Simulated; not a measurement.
# AlO+ (singlet): correlated methods under varied settings

Aim: run AlO+ (singlet) at one geometry under a spread of methods and options, and see what each costs and gives.

Method: the settings change from run to run; program: unnamed code, Gaussian basis.

20 further runs of the same task are left out: 4 for a known fault of the program, 5 that didn't finish, 11 set aside as unsound or not needed.

## 1. The geometry

The geometry is a PBE0/def2-TZVP stationary point (not a proven minimum) of the parent state, kept for this charge and spin.

2 atoms, charge 1, spin multiplicity 1.

Atoms are counted from 1 here; the program's logs count them from 0.

Bond lengths: Al1–O2 1.733 Å.

## 2. MRCISD+Q(relaxed)(4,3)/STO-3G

in.yaml

```yaml
crystal:
  periodic: [false, false, false]
  atoms:
    - {symbol: Al, position_ang: [0.000000, 0.000000, 0.000000]}
    - {symbol: O, position_ang: [0.000000, 0.000000, 1.732900]}
basis:
  gaussian: {orbitals: STO-3G}
total_charge: 1
correlation: {method: fic_mrcisd_q_relaxed, electrons: valence, active_space: {window: {electrons: 4, orbitals: 3}}}
scf: {lower_state_search: light}
```

The run is started by

```bash
$ dft run in.yaml --threads 1 --pin off --events-out ev --progress --plain --max-ram 2393MiB
```

What it wrote, cut to the lines that bear on the results:

```text
Functional definition: HF
  name "HF"
  cite "Fock, Z. Phys. 61, 126 (1930) doi:10.1007/BF01340294"
  parent pbe
[...]
161 factors; integrals over basis functions are off by at most 2.2e-5 eV
[...]
mean field -8504.89312246 eV, -312.5490574269 hartree, gradient 9.7e-6 eV, S^2 0.000000; 7 other end points of the search recorded, 0 dependent functions left out; unrestricted orbitals would lower it
reference -8504.89312246 eV, -312.5490574269 hartree; 10, 10 occupied and 4, 4 virtual orbitals, 161 factors
state -8507.24870976 eV, -312.6356236634 hartree
contracted CI cycle   1: correlation 0.00000000 eV, 0.0000000000 hartree, residual 6.45e0 eV
contracted CI cycle   2: correlation -1.00487859 eV, -0.0369286070 hartree, residual 2.54e0 eV
contracted CI cycle   3: correlation -1.26017350 eV, -0.0463105219 hartree, residual 1.06e0 eV
contracted CI cycle   4: correlation -1.29313667 eV, -0.0475218962 hartree, residual 4.71e-1 eV
contracted CI cycle   5: correlation -1.29988378 eV, -0.0477698478 hartree, residual 1.85e-1 eV
contracted CI cycle   6: correlation -1.30087185 eV, -0.0478061587 hartree, residual 6.74e-2 eV
contracted CI cycle   7: correlation -1.30101087 eV, -0.0478112675 hartree, residual 2.15e-2 eV
contracted CI cycle   8: correlation -1.30102579 eV, -0.0478118161 hartree, residual 8.35e-3 eV
contracted CI cycle   9: correlation -1.30102942 eV, -0.0478119492 hartree, residual 4.96e-3 eV
contracted CI cycle  10: correlation -1.30103012 eV, -0.0478119752 hartree, residual 2.03e-3 eV
contracted CI cycle  11: correlation -1.30103024 eV, -0.0478119794 hartree, residual 9.40e-4 eV
contracted CI cycle  12: correlation -1.30103026 eV, -0.0478119802 hartree, residual 2.83e-4 eV
state -8507.24870976 eV, -312.6356236634 hartree; corrected -8508.63473449 eV, -312.6865591327 hartree
WARN: 1 active orbitals are nearly empty or full. The corrections depend on them more than the energy does, and are more stable in an active space without them
Total energy: -8508.63473449 eV, -312.6865591327 hartree
```

Run time: 2.8 s. Hardware: 1 thread of Intel Xeon at 2.50GHz, shared host.

From the report: 4 determinants; active occupations 2.00, 1.00, 1.00. 

## 3. CCSDT on RHF/def2-SVP

in.yaml

```yaml
crystal:
  periodic: [false, false, false]
  atoms:
    - {symbol: Al, position_ang: [0.000000, 0.000000, 0.000000]}
    - {symbol: O, position_ang: [0.000000, 0.000000, 1.732900]}
basis:
  gaussian: {orbitals: def2-SVP}
total_charge: 1
magnetization: {spin_polarized: false}
hamiltonian: {pseudopotentials: {relativity: scalar}}
correlation: {method: ccsdt, electrons: outside_noble_gas}
accuracy: high
scf: {lower_state_search: off}
output: {forces: true}
```

The command is unchanged.

What it wrote, cut to the lines that bear on the results:

```text
Functional definition: HF
  name "HF"
  cite "Fock, Z. Phys. 61, 126 (1930) doi:10.1007/BF01340294"
  parent pbe
[...]
526 factors; integrals over basis functions are off by at most 3.8e-9 eV
[...]
mean field -8616.43361922 eV, -316.6480950778 hartree, gradient 1.9e-8 eV, S^2 0.000000; 0 other end points of the search recorded, 0 dependent functions left out; unrestricted orbitals would lower it
6 core orbitals not correlated: weight in the atoms' cores, before any rotation towards them, 1.000 or more for the frozen orbitals, at most 0.000 for the correlated occupied ones
reference -8616.43361922 eV, -316.6480950778 hartree; 4, 4 occupied and 22, 22 virtual orbitals, 526 factors
second order -6.78747843 eV of doubles, -0.00000000 eV of singles
cycle   1  -6.38830692 eV  change    1.3e-1 eV  update   1.6e-1
[...]
cycle  31  -7.60888117 eV  change  -7.5e-10 eV  update  8.7e-10
WARN: these amplitudes may be one of several solutions (largest doubles amplitude 0.32, level shift 1.14 eV)
[...]
Total energy: -8624.04250038 eV, -316.9277163031 hartree
Relativity: scalar
Atom 0 at     0.000000     0.000000     0.000000 Å, force    -0.000000    -0.000000     2.669526 eV/Å
Atom 1 at     0.000000     0.000000     1.732900 Å, force     0.000000     0.000000    -2.669526 eV/Å
Dipole moment:    -0.000000     0.000000    -1.322536 e Å
Checks for a lower state left out: starts, cluster_reference, orbital_swaps, neighbouring_geometries, increment
```

Run time: 14 s. Hardware: 1 thread of Intel Xeon at 2.50GHz, shared host.

From the report: correlation -7.6089 eV; T1 0.067; largest double amplitude 0.32. The report flags that the cluster equations may have other roots.

## 4. MRCISD+Q(relaxed)(2,2)/6-31G

in.yaml

```yaml
crystal:
  periodic: [false, false, false]
  atoms:
    - {symbol: Al, position_ang: [0.000000, 0.000000, 0.000000]}
    - {symbol: O, position_ang: [0.000000, 0.000000, 1.732900]}
basis:
  gaussian: {orbitals: 6-31G, point_charges: [{charge: 0.50, position_ang: [3.950, -0.011, 0.696]}]}
total_charge: 1
correlation: {method: fic_mrcisd_q_relaxed, electrons: all, active_space: {window: {electrons: 2, orbitals: 2}}}
```

Launched as before.

What it wrote, cut to the lines that bear on the results:

```text
Functional definition: HF
  name "HF"
  cite "Fock, Z. Phys. 61, 126 (1930) doi:10.1007/BF01340294"
  parent pbe
[...]
213 factors; integrals over basis functions are off by at most 1.5e-4 eV
[...]
mean field -8605.30782850 eV, -316.2392298101 hartree, gradient 3.2e-6 eV, S^2 0.000000; 9 other end points of the search recorded, 0 dependent functions left out; unrestricted orbitals would lower it
reference -8605.30782850 eV, -316.2392298101 hartree; 10, 10 occupied and 12, 12 virtual orbitals, 213 factors
state -8607.50956775 eV, -316.3201422352 hartree
contracted CI cycle   1: correlation 0.00000000 eV, 0.0000000000 hartree, residual 1.68e1 eV
contracted CI cycle   2: correlation -2.87085492 eV, -0.1055019723 hartree, residual 2.53e0 eV
contracted CI cycle   3: correlation -3.01853759 eV, -0.1109292106 hartree, residual 1.25e0 eV
contracted CI cycle   4: correlation -3.05082894 eV, -0.1121158955 hartree, residual 4.18e-1 eV
contracted CI cycle   5: correlation -3.05450232 eV, -0.1122508897 hartree, residual 1.74e-1 eV
contracted CI cycle   6: correlation -3.05511454 eV, -0.1122733884 hartree, residual 6.46e-2 eV
contracted CI cycle   7: correlation -3.05519043 eV, -0.1122761775 hartree, residual 2.23e-2 eV
contracted CI cycle   8: correlation -3.05519882 eV, -0.1122764857 hartree, residual 6.75e-3 eV
contracted CI cycle   9: correlation -3.05519988 eV, -0.1122765248 hartree, residual 2.97e-3 eV
contracted CI cycle  10: correlation -3.05520005 eV, -0.1122765311 hartree, residual 1.18e-3 eV
state -8607.50956775 eV, -316.3201422352 hartree; corrected -8610.74737747 eV, -316.4391295477 hartree
Total energy: -8610.74737747 eV, -316.4391295477 hartree
```

Run time: 4 s. Hardware: 1 thread of Intel Xeon at 2.50GHz, shared host.

From the report: 4 determinants; active occupations 1.00, 1.00.

## 5. BCCD(T) on RHF/def2-mTZVP

in.yaml

```yaml
crystal:
  periodic: [false, false, false]
  atoms:
    - {symbol: Al, position_ang: [0.000000, 0.000000, 0.000000]}
    - {symbol: O, position_ang: [0.000000, 0.000000, 1.732900]}
basis:
  gaussian: {orbitals: def2-mTZVP}
total_charge: 1
magnetization: {spin_polarized: false}
correlation: {method: bccd_t, electrons: outside_noble_gas}
output: {forces: true}
```

Launched as before.

What it wrote, cut to the lines that bear on the results:

```text
Functional definition: HF
  name "HF"
  cite "Fock, Z. Phys. 61, 126 (1930) doi:10.1007/BF01340294"
  parent pbe
[...]
402 factors; integrals over basis functions are off by at most 9.0e-4 eV
[...]
mean field -8609.14682155 eV, -316.3803102028 hartree, gradient 3.1e-6 eV, S^2 0.000000; 6 other end points of the search recorded, 0 dependent functions left out; unrestricted orbitals would lower it
[...]
determinant -8609.14682155 eV, -316.3803102028 hartree, with singles and doubles -8616.66038890 eV, -316.6564287099 hartree
determinant -8606.65008558 eV, -316.2885568481 hartree, with singles and doubles -8612.13758292 eV, -316.4902186559 hartree
unrestricted determinant -8611.91085426 eV, -316.4818865310 hartree, S^2 1.0097
6 core orbitals not correlated: weight in the atoms' cores, before any rotation towards them, 1.000 or more for the frozen orbitals, at most 0.000 for the correlated occupied ones
reference -8609.14682155 eV, -316.3803102028 hartree; 4, 4 occupied and 36, 36 virtual orbitals, 402 factors
second order -7.23068818 eV of doubles, -0.00000000 eV of singles
cycle   1  -6.82704477 eV  change    1.7e-1 eV  update   1.5e-1
[...]
cycle  17  -7.33900665 eV  change   -1.5e-6 eV  update   2.0e-7
perturbative correction -0.64070108 eV, -0.0235453305 hartree
WARN: these amplitudes may be one of several solutions (largest doubles amplitude 0.25, level shift 0.91 eV)
[...]
Total energy: -8617.12652928 eV, -316.6735590530 hartree
Atom 0 at     0.000000     0.000000     0.000000 Å, force     0.000000     0.000000     2.855692 eV/Å
Atom 1 at     0.000000     0.000000     1.732900 Å, force     0.000000    -0.000000    -2.855692 eV/Å
Dipole moment:     0.000000     0.000000    -1.372806 e Å
```

It took 20 s on 1 thread of Intel Xeon at 2.50GHz, shared host.

From the report: correlation -7.9797 eV; largest double amplitude 0.25. The report flags that the cluster equations may have other roots.

## 6. CCSDT(Q)/B on UHF/6-31G

in.yaml

```yaml
crystal:
  periodic: [false, false, false]
  atoms:
    - {symbol: Al, position_ang: [0.000000, 0.000000, 0.000000]}
    - {symbol: O, position_ang: [0.000000, 0.000000, 1.732900]}
basis:
  gaussian: {orbitals: 6-31G}
total_charge: 1
magnetization: {spin_polarized: true, initial_magnetization: 0}
correlation: {method: ccsdt_q_b, electrons: outside_noble_gas, diis_vectors: 1}
scf: {lower_state_search: off}
```

The command is unchanged.

What it wrote, cut to the lines that bear on the results:

```text
Functional definition: HF
  name "HF"
  cite "Fock, Z. Phys. 61, 126 (1930) doi:10.1007/BF01340294"
  parent pbe
[...]
389 factors; integrals over basis functions are off by at most 1.2e-7 eV
[...]
mean field -8607.05292787 eV, -316.3033610291 hartree, gradient 2.2e-6 eV, S^2 0.000000; 0 other end points of the search recorded, 0 dependent functions left out
6 core orbitals not correlated: weight in the atoms' cores, before any rotation towards them, 1.000 or more for the frozen orbitals, at most 0.000 for the correlated occupied ones
reference -8607.05292787 eV, -316.3033610291 hartree; 4, 4 occupied and 12, 12 virtual orbitals, 389 factors
second order -4.68290938 eV of doubles, -0.00000000 eV of singles
cycle   1  -4.44754743 eV  change    1.0e-1 eV  update   1.7e-1
[...]
cycle  54  -5.67819056 eV  change   -8.8e-8 eV  update   2.1e-7
perturbative correction -0.05257640 eV, -0.0019321471 hartree
WARN: these amplitudes may be one of several solutions (largest doubles amplitude 0.31, level shift 0.65 eV)
Total energy: -8612.78369483 eV, -316.5139628306 hartree
Checks for a lower state left out: stability, starts, cluster_reference, orbital_swaps, neighbouring_geometries, increment
```

Run time: 12 s. Hardware: 1 thread of Intel Xeon at 2.50GHz, shared host.

From the report: ⟨S²⟩ of the determinant 0.000 (pure singlet: 0.00); correlation -5.7308 eV; T1 0.083; largest double amplitude 0.31. The report flags that the cluster equations may have other roots.

[end of part 1 of 2]
